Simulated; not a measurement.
# Si2H6 (singlet): trial inputs and their diagnosis at a displaced geometry (v2)

2 inputs are run for Si2H6 (singlet) as typed; the log has to tell whether the result can be used and what must change.

Program: an electronic-structure code, Gaussian basis. Level of theory: the settings change from run to run. These are calculated values, not measurements.

9 further runs of the same task are left out: 3 that didn't finish, 6 set aside as unsound or not needed.

## 1. The system

The geometry is a PBE0/def2-TZVP stationary point (not a proven minimum) with its atoms shifted at random (size 0.100 Å).

8 atoms, charge 0, spin multiplicity 1.

Atoms are counted from 1 here; the program's logs count them from 0.

Bond lengths: Si1–Si2 2.175 Å, Si1–H3 1.499 Å, Si1–H4 1.546 Å, Si1–H5 1.639 Å, Si2–H6 1.644 Å, Si2–H7 1.420 Å, Si2–H8 1.501 Å. Angles: Si2–Si1–H3 113.5°, Si2–Si1–H4 109.6°, Si2–Si1–H5 112.8°, H3–Si1–H4 108.8°, H3–Si1–H5 107.0°, H4–Si1–H5 104.7°, Si1–Si2–H6 115.2°, Si1–Si2–H7 113.9°, Si1–Si2–H8 114.2°, H6–Si2–H7 103.5°, H6–Si2–H8 103.4°, H7–Si2–H8 105.3°.

Geometry (Å):

```xyz
8
charge 0, multiplicity 1
Si   -1.0900   -0.0030   -0.0040
Si    1.0853    0.0148    0.0078
H    -1.7001    1.3660    0.0081
H    -1.6086   -0.7895    1.2215
H    -1.7115   -0.7936   -1.2979
H     1.7974   -1.4648   -0.0747
H     1.6508    0.5907    1.1766
H     1.7016    0.7609   -1.1400
```

## 2. Try 1

Contents of in.yaml:

```yaml
crystal:
  periodic: [false, false, false]
  atoms:
    - {symbol: Si, position_ang: [-1.089987, -0.002998, -0.003992]}
    - {symbol: Si, position_ang: [1.085339, 0.014849, 0.007812]}
    - {symbol: H, position_ang: [-1.700124, 1.366006, 0.008097]}
    - {symbol: H, position_ang: [-1.608619, -0.789534, 1.221468]}
    - {symbol: H, position_ang: [-1.711522, -0.793559, -1.297895]}
    - {symbol: H, position_ang: [1.797422, -1.464768, -0.074748]}
    - {symbol: H, position_ang: [1.650794, 0.590703, 1.176635]}
    - {symbol: H, position_ang: [1.701581, 0.760936, -1.139986]}
basis:
  gaussian: {orbitals: def2-SVP}
correlation: {method: sc_nevpt2, electrons: all, active_space: {window: {electrons: 3, orbitals: 2}}}
```

Launch:

```console
$ dft run in.yaml --threads 1 --pin off --events-out ev --progress --plain --max-ram 2393MiB
```

Output:

```text
Functional definition: HF
  name "HF"
  cite "Fock, Z. Phys. 61, 126 (1930) doi:10.1007/BF01340294"
  parent pbe
  exchange = exact_x
  correlation = 0
646 factors; integrals over basis functions are off by at most 1.1e-3 eV
mean field evaluation 1: about -15812.3607 eV, gradient 1.3e1 eV
mean field evaluation 2: about -15812.3611 eV, gradient 1.3e1 eV
mean field evaluation 4: about -15813.3457 eV, gradient 7.7e-1 eV
mean field evaluation 8: about -15813.3493 eV, gradient 3.0e-6 eV
mean field -15813.34926370 eV, -581.1298667678 hartree, gradient 3.3e-6 eV, S^2 0.000000; 0 other end points of the search recorded, 0 dependent functions left out
reference -15813.34926370 eV, -581.1298667678 hartree; 17, 17 occupied and 49, 49 virtual orbitals, 646 factors
Error: 3 electrons in 2 orbitals form no window around the highest filled level of the reference
```

Run time: 0.42 s. Hardware: 1 thread of Arm Neoverse V1, shared host.

Diagnosis: The run stopped with an error. The active window can't be built from these electrons and orbitals. To mend it, choose counts that fit the spin, the electrons and the basis.

## 3. Try 2

Contents of in.yaml:

```yaml
crystal:
  periodic: [false, false, false]
  atoms:
    - {symbol: Si, position_ang: [-1.089987, -0.002998, -0.003992]}
    - {symbol: Si, position_ang: [1.085339, 0.014849, 0.007812]}
    - {symbol: H, position_ang: [-1.700124, 1.366006, 0.008097]}
    - {symbol: H, position_ang: [-1.608619, -0.789534, 1.221468]}
    - {symbol: H, position_ang: [-1.711522, -0.793559, -1.297895]}
    - {symbol: H, position_ang: [1.797422, -1.464768, -0.074748]}
    - {symbol: H, position_ang: [1.650794, 0.590703, 1.176635]}
    - {symbol: H, position_ang: [1.701581, 0.760936, -1.139986]}
basis:
  gaussian: {orbitals: "6-31G*"}
magnetization: {spin_polarized: false}
correlation: {method: mp2, frozen_orbitals: {Si: 0}}
```

The command is unchanged.

Output:

```text
Functional definition: HF
  name "HF"
  cite "Fock, Z. Phys. 61, 126 (1930) doi:10.1007/BF01340294"
  parent pbe
  exchange = exact_x
  correlation = 0
Error: "frozen_orbitals" has no count for H
```

It took 0.06 s on 1 thread of Arm Neoverse V1, shared host.

**Diagnosis.** The run was refused. The frozen-orbital counts are incomplete or too large. Cure: leave frozen_orbitals out, or give each element a count that its core has.

## 4. How the runs ended

| try | level | ended | cause | time |
| --- | --- | --- | --- | --- |
| 1 | NEVPT2(3,2)/def2-SVP | stopped by an error | the active window can't be built from these electrons and orbitals | 0.42 s |
| 2 | MP2 on RHF/6-31G* | refused | the frozen-orbital counts are incomplete or too large | 0.06 s |

1 stopped by an error, 1 refused.
